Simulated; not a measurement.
# Al2H2 (triplet): the correlation ladder, 6-31G, part 2 of 2

Gaussian basis; 6-31G, core rule «outside noble gas», up to 10 orbitals frozen. The steps go on from the part before.

### 8 CCSDT(Q) on UHF

in.yaml reads:

```yaml
crystal:
  periodic: [false, false, false]
  atoms:
    - {symbol: Al, position_ang: [0.000000, 0.000000, -1.200958]}
    - {symbol: Al, position_ang: [0.000000, 0.000000, 1.344142]}
    - {symbol: H, position_ang: [0.000000, 1.418400, -1.916458]}
    - {symbol: H, position_ang: [0.000000, -1.418400, -1.916458]}
basis:
  gaussian: {orbitals: 6-31G}
magnetization: {spin_polarized: true, initial_magnetization: 2}
correlation: {method: ccsdt_q, electrons: outside_noble_gas}
```

The run is started by

```bash
dft run in.yaml --threads 1 --pin off --events-out ev --progress --plain --max-ram 2393MiB
```

The program printed (excerpt; [...] marks lines left out):

```text
Functional definition: HF
  name "HF"
  cite "Fock, Z. Phys. 61, 126 (1930) doi:10.1007/BF01340294"
  parent pbe
[...]
613 factors; integrals over basis functions are off by at most 1.4e-7 eV
[...]
mean field -13194.14601799 eV, -484.8759228476 hartree, gradient 1.8e-6 eV, S^2 2.009029; 9 other end points of the search recorded, 0 dependent functions left out
determinant -13194.14601799 eV, -484.8759228476 hartree, with singles and doubles -13196.28670108 eV, -484.9545915003 hartree
determinant -13193.64432493 eV, -484.8574859678 hartree, with singles and doubles -13195.57959563 eV, -484.9286058542 hartree
determinant -13192.31494864 eV, -484.8086322902 hartree, with singles and doubles -13194.44770536 eV, -484.8870096540 hartree
determinant -13191.39118490 eV, -484.7746845991 hartree, with singles and doubles -13193.87758044 eV, -484.8660579499 hartree
determinant -13190.87609979 eV, -484.7557555704 hartree, with singles and doubles -13193.12622157 eV, -484.8384460206 hartree
10 core orbitals not correlated: weight in the atoms' cores, before any rotation towards them, 1.000 or more for the frozen orbitals, at most 0.000 for the correlated occupied ones
reference -13194.14601799 eV, -484.8759228476 hartree; 5, 3 occupied and 15, 17 virtual orbitals, 613 factors
second order -1.43733927 eV of doubles, -0.00000000 eV of singles
cycle   1  -1.84734074 eV  change   -4.1e-1 eV  update   7.5e-2
[...]
cycle  16  -2.21268955 eV  change    5.1e-8 eV  update   2.6e-7
perturbative correction -0.00263296 eV, -0.0000967594 hartree
Total energy: -13196.36134049 eV, -484.9573344482 hartree
```

It took 2.9 s on 1 thread of Arm Neoverse V2, shared host.

From the report: ⟨S²⟩ of the determinant 2.009 (pure triplet: 2.00); correlation -2.2153 eV; T1 0.040; largest double amplitude 0.10.

### 9 CISDTQ

in.yaml: that of step 8 with these lines changed.

```diff
@@ -9,3 +9,3 @@
   gaussian: {orbitals: 6-31G}
-magnetization: {spin_polarized: true, initial_magnetization: 2}
-correlation: {method: ccsdt_q, electrons: outside_noble_gas}
+magnetization: {spin_polarized: false, initial_magnetization: 2}
+correlation: {active_space: {ras: {orbitals: [3, 2, 15], electrons: 8, max_holes: 4, max_particles: 4}, fixed_orbitals: true}}
```

Launched as before.

The program printed:

```text
Functional definition: HF
  name "HF"
  cite "Fock, Z. Phys. 61, 126 (1930) doi:10.1007/BF01340294"
  parent pbe
  exchange = exact_x
  correlation = 0
340 factors; integrals over basis functions are off by at most 1.5e-4 eV
mean field evaluation 1: about -13193.1253 eV, gradient 6.9e0 eV
mean field evaluation 2: about -13193.1332 eV, gradient 6.9e0 eV
mean field evaluation 4: about -13193.9706 eV, gradient 1.2e0 eV
mean field evaluation 8: about -13194.1037 eV, gradient 1.5e-1 eV
mean field evaluation 16: about -13193.6244 eV, gradient 3.8e-1 eV
mean field evaluation 32: about -13194.1019 eV, gradient 1.7e-1 eV
mean field -13194.10432939 eV, -484.8743908199 hartree, gradient 1.1e-6 eV, S^2 2.000000; 6 other end points of the search recorded, 0 dependent functions left out
reference -13194.10432939 eV, -484.8743908199 hartree; 15, 13 occupied and 15, 17 virtual orbitals, 340 factors
state -13196.35647994 eV, -484.9571558260 hartree
Total energy: -13196.35647994 eV, -484.9571558260 hartree
```

It took 4.6 s on 1 thread of Arm Neoverse V2, shared host.

From the report: 486,402 determinants.

### 10 CCSDTQ on ROHF

in.yaml: that of step 9 with these lines changed.

```diff
@@ -10,2 +10,2 @@
 magnetization: {spin_polarized: false, initial_magnetization: 2}
-correlation: {active_space: {ras: {orbitals: [3, 2, 15], electrons: 8, max_holes: 4, max_particles: 4}, fixed_orbitals: true}}
+correlation: {method: ccsdtq, electrons: outside_noble_gas}
```

Launched as before.

The program printed (excerpt; [...] marks lines left out):

```text
Functional definition: HF
  name "HF"
  cite "Fock, Z. Phys. 61, 126 (1930) doi:10.1007/BF01340294"
  parent pbe
[...]
613 factors; integrals over basis functions are off by at most 1.4e-7 eV
[...]
mean field -13194.10444295 eV, -484.8743949931 hartree, gradient 1.4e-6 eV, S^2 2.000000; 9 other end points of the search recorded, 0 dependent functions left out
[...]
determinant -13194.10444295 eV, -484.8743949931 hartree, with singles and doubles -13196.28407153 eV, -484.9544948663 hartree
determinant -13193.61867113 eV, -484.8565432082 hartree, with singles and doubles -13195.57777763 eV, -484.9285390439 hartree
determinant -13192.03187864 eV, -484.7982296598 hartree, with singles and doubles -13194.46716329 eV, -484.8877247198 hartree
determinant -13191.30573794 eV, -484.7715444812 hartree, with singles and doubles -13193.88053636 eV, -484.8661665778 hartree
determinant -13190.67946330 eV, -484.7485293127 hartree, with singles and doubles -13193.13578408 eV, -484.8387974362 hartree
10 core orbitals not correlated: weight in the atoms' cores, before any rotation towards them, 1.000 or more for the frozen orbitals, at most 0.000 for the correlated occupied ones
reference -13194.10444295 eV, -484.8743949931 hartree; 5, 3 occupied and 15, 17 virtual orbitals, 613 factors
second order -1.44867180 eV of doubles, -0.01948927 eV of singles
cycle   1  -1.87687991 eV  change   -4.1e-1 eV  update   7.7e-2
[...]
cycle  17  -2.25784101 eV  change    1.4e-7 eV  update   7.5e-7
Total energy: -13196.36228396 eV, -484.9573691198 hartree
```

Wall time 22 s (1 thread of Arm Neoverse V2, shared host); peak memory 0.25 GiB.

From the report: correlation -2.2578 eV; T1 0.048; largest double amplitude 0.10.

### 11 CASSCF and MRCISD+Q, 8 electrons in 10 orbitals

in.yaml: that of step 10 with these lines changed.

```diff
@@ -10,2 +10,2 @@
 magnetization: {spin_polarized: false, initial_magnetization: 2}
-correlation: {method: ccsdtq, electrons: outside_noble_gas}
+correlation: {method: fic_mrcisd_q, electrons: outside_noble_gas, active_space: {window: {electrons: 8, orbitals: 10}, shells: [{species: Al, l: s, shell: 3}, {species: Al, l: p, shell: 3}, {species: H, l: s, shell: 1}]}}
```

The command is unchanged.

The program printed (excerpt; [...] marks lines left out):

```text
Functional definition: HF
  name "HF"
  cite "Fock, Z. Phys. 61, 126 (1930) doi:10.1007/BF01340294"
  parent pbe
[...]
613 factors; integrals over basis functions are off by at most 1.4e-7 eV
[...]
mean field -13194.10444295 eV, -484.8743949931 hartree, gradient 1.4e-6 eV, S^2 2.000000; 6 other end points of the search recorded, 0 dependent functions left out
reference -13194.10444295 eV, -484.8743949931 hartree; 15, 13 occupied and 15, 17 virtual orbitals, 613 factors
state -13195.80284269 eV, -484.9368100324 hartree
contracted CI cycle   1: correlation 0.00000000 eV, 0.0000000000 hartree, residual 4.15e0 eV
contracted CI cycle   2: correlation -0.51120675 eV, -0.0187865016 hartree, residual 1.04e0 eV
contracted CI cycle   3: correlation -0.53777625 eV, -0.0197629127 hartree, residual 2.73e-1 eV
contracted CI cycle   4: correlation -0.53932995 eV, -0.0198200100 hartree, residual 7.48e-2 eV
contracted CI cycle   5: correlation -0.53944582 eV, -0.0198242683 hartree, residual 1.80e-2 eV
contracted CI cycle   6: correlation -0.53945345 eV, -0.0198245485 hartree, residual 4.72e-3 eV
contracted CI cycle   7: correlation -0.53945395 eV, -0.0198245671 hartree, residual 1.28e-3 eV
state -13195.80284269 eV, -484.9368100324 hartree; corrected -13196.35339248 eV, -484.9570423640 hartree
Total energy: -13196.35339248 eV, -484.9570423640 hartree
Checks for a lower state left out: starts, orbital_swaps
```

It took 4.8 s on 1 thread of Arm Neoverse V2, shared host; peak memory 0.51 GiB.

From the report: 11,000 determinants; active occupations 1.97, 1.96, 1.93, 1.00, 0.98, 0.04, 0.04, 0.03, 0.02, 0.02.

### 12 CASSCF and NEVPT2, 8 electrons in 10 orbitals

in.yaml reads:

```yaml
crystal:
  periodic: [false, false, false]
  atoms:
    - {symbol: Al, position_ang: [0.000000, 0.000000, -1.200958]}
    - {symbol: Al, position_ang: [0.000000, 0.000000, 1.344142]}
    - {symbol: H, position_ang: [0.000000, 1.418400, -1.916458]}
    - {symbol: H, position_ang: [0.000000, -1.418400, -1.916458]}
basis:
  gaussian: {orbitals: 6-31G}
magnetization: {spin_polarized: false, initial_magnetization: 2}
correlation: {method: sc_nevpt2, electrons: outside_noble_gas, active_space: {window: {electrons: 8, orbitals: 10}, shells: [{species: Al, l: s, shell: 3}, {species: Al, l: p, shell: 3}, {species: H, l: s, shell: 1}]}}
```

The command is unchanged.

The program printed:

```text
Functional definition: HF
  name "HF"
  cite "Fock, Z. Phys. 61, 126 (1930) doi:10.1007/BF01340294"
  parent pbe
  exchange = exact_x
  correlation = 0
613 factors; integrals over basis functions are off by at most 1.4e-7 eV
mean field evaluation 1: about -13193.1249 eV, gradient 6.9e0 eV
mean field evaluation 2: about -13193.1331 eV, gradient 6.9e0 eV
mean field evaluation 4: about -13193.9705 eV, gradient 1.2e0 eV
mean field evaluation 8: about -13194.1038 eV, gradient 1.5e-1 eV
mean field evaluation 16: about -13193.6245 eV, gradient 3.8e-1 eV
mean field evaluation 32: about -13194.1020 eV, gradient 1.7e-1 eV
mean field -13194.10444295 eV, -484.8743949931 hartree, gradient 1.4e-6 eV, S^2 2.000000; 6 other end points of the search recorded, 0 dependent functions left out
reference -13194.10444295 eV, -484.8743949931 hartree; 15, 13 occupied and 15, 17 virtual orbitals, 613 factors
state -13195.80284269 eV, -484.9368100324 hartree
state -13195.80284269 eV, -484.9368100324 hartree; corrected -13196.18538710 eV, -484.9508682800 hartree
Total energy: -13196.18538710 eV, -484.9508682800 hartree
Checks for a lower state left out: starts, orbital_swaps
```

It took 3.1 s on 1 thread of Arm Neoverse V2, shared host.

From the report: 11,000 determinants; active occupations 1.97, 1.96, 1.93, 1.00, 0.98, 0.04, 0.04, 0.03, 0.02, 0.02.

### 13 Full CI

in.yaml: that of step 12 with these lines changed.

```diff
@@ -10,2 +10,2 @@
 magnetization: {spin_polarized: false, initial_magnetization: 2}
-correlation: {method: sc_nevpt2, electrons: outside_noble_gas, active_space: {window: {electrons: 8, orbitals: 10}, shells: [{species: Al, l: s, shell: 3}, {species: Al, l: p, shell: 3}, {species: H, l: s, shell: 1}]}}
+correlation: {method: fci, electrons: outside_noble_gas}
```

The command is unchanged.

The program printed (excerpt; [...] marks lines left out):

```text
Functional definition: HF
  name "HF"
  cite "Fock, Z. Phys. 61, 126 (1930) doi:10.1007/BF01340294"
  parent pbe
[...]
613 factors; integrals over basis functions are off by at most 1.4e-7 eV
[...]
mean field -13194.10444295 eV, -484.8743949931 hartree, gradient 1.4e-6 eV, S^2 2.000000; 6 other end points of the search recorded, 0 dependent functions left out
[...]
determinant -13194.10444295 eV, -484.8743949931 hartree, with singles and doubles -13196.28404777 eV, -484.9544939931 hartree
determinant -13193.61867113 eV, -484.8565432082 hartree, with singles and doubles -13195.57775736 eV, -484.9285382991 hartree
10 core orbitals not correlated: weight in the atoms' cores, before any rotation towards them, 1.000 or more for the frozen orbitals, at most 0.000 for the correlated occupied ones
reference -13194.10444295 eV, -484.8743949931 hartree; 5, 3 occupied and 15, 17 virtual orbitals, 613 factors
state -13196.36236699 eV, -484.9573721711 hartree
Total energy: -13196.36236699 eV, -484.9573721711 hartree
```

Run time: 41 s. Hardware: 1 thread of Arm Neoverse V2, shared host; peak memory 0.64 GiB.

From the report: 5,855,680 determinants, symmetry B1.

### 14 Natural occupations

Natural occupations of the FCI state about the gap (report; correlated orbitals 1 to 10): 1.966, 1.956, 1.922, 0.997, 0.979, 0.040, 0.037, 0.034, 0.020, 0.019. The count of effectively unpaired electrons, Σ n²(2 − n)², is 2.05; a single determinant of this spin has 2.

### 15 Misses and costs

The yardstick is full CI for this spin, exact in this basis with these frozen cores. Rows without a time come out of other runs: HF, MP2 and CCSD of CCSD(T), CCSDT of CCSDT(Q), CASSCF and MRCISD of the multireference runs. The times of RCCSD(T), UCCSD(T) include forces.

Differences are taken before rounding.

```csv
method,energy from the lowest RHF (meV),from FCI (meV),time
RHF,0.0,+2258.0,
UHF,-41.6,+2216.5,
RMP2,-1468.1,+789.9,
UMP2,-1478.9,+779.1,
CISD,-2064.7,+193.4,0.66 s
RCCSD,-2178.8,+79.2,
UCCSD,-2181.6,+76.4,
RCCSD(T),-2229.2,+28.8,1.1 s
UCCSD(T),-2230.0,+28.0,1.1 s
BCCD(T),-2232.6,+25.4,0.96 s
RCCSDT,-2254.1,+3.9,
UCCSDT,-2254.4,+3.7,
CISDTQ,-2252.2,+5.9,4.6 s
RCCSDT(Q),-2256.9,+1.1,3.1 s
UCCSDT(Q),-2257.0,+1.0,2.9 s
RCCSDTQ,-2258.0,+0.1,22 s
CASSCF valence,-1698.5,+559.5,
NEVPT2 valence,-2081.1,+177.0,3.1 s
MRCISD valence,-2238.0,+20.1,
MRCISD+Q valence,-2249.1,+9.0,4.8 s
FCI,-2258.0,0,41 s
```

Among the levels timed on like hardware and quicker than the yardstick, those that no quicker one beats, quickest first: CISD (0.66 s, +193.4 meV); BCCD(T) (0.96 s, +25.4 meV); UCCSDT(Q) (2.9 s, +1.0 meV); RCCSDTQ (22 s, +0.1 meV).

With the free atoms at the same levels and basis (separate runs), the atomisation energy is 5.273 eV at FCI, 5.247 eV at RCCSD(T), 5.248 eV at UCCSD(T), 4.615 eV at RHF.

### 16 What came out

The summary covers parts 1 to 2.

| quantity | value |
| --- | --- |
| FCI below the RHF energy | -2.2580 eV |
| RMP2 from FCI | +789.9 meV |
| UMP2 from FCI | +779.1 meV |
| RCCSD from FCI | +79.2 meV |
| RCCSD(T) from FCI | +28.8 meV |
| UCCSD(T) from FCI | +28.0 meV |
| RCCSDT(Q) from FCI | +1.1 meV |
| UCCSDT(Q) from FCI | +1.0 meV |
| NEVPT2 valence from FCI | +177.0 meV |
| MRCISD+Q valence from FCI | +9.0 meV |
| levels within 1 kcal/mol (43 meV) | RCCSD(T), UCCSD(T), BCCD(T), RCCSDT, UCCSDT, CISDTQ, RCCSDT(Q), UCCSDT(Q), RCCSDTQ, MRCISD valence, MRCISD+Q valence |
| T1 diagnostic | 0.044 |
| effectively unpaired electrons | 2.05 |

In words: RCCSD(T) lands +28.8 meV from the yardstick (1.3 % of the correlation energy). The occupations are near whole numbers, but T1 = 0.044 shows that the orbitals relax strongly. Of the multireference levels listed MRCISD+Q valence comes nearest in total energy (+9.0 meV), which doesn't show that its space is the better one. These misses are within one basis, not against nature; the frozen cores of restricted and unrestricted runs differ, which can shift their rows.

RCCSDTQ reaches 0.1 meV from the reference in 22 s, where FCI took 41 s; the quickest level in the cost chart, CISD, takes 0.66 s and misses by 193.4 meV.
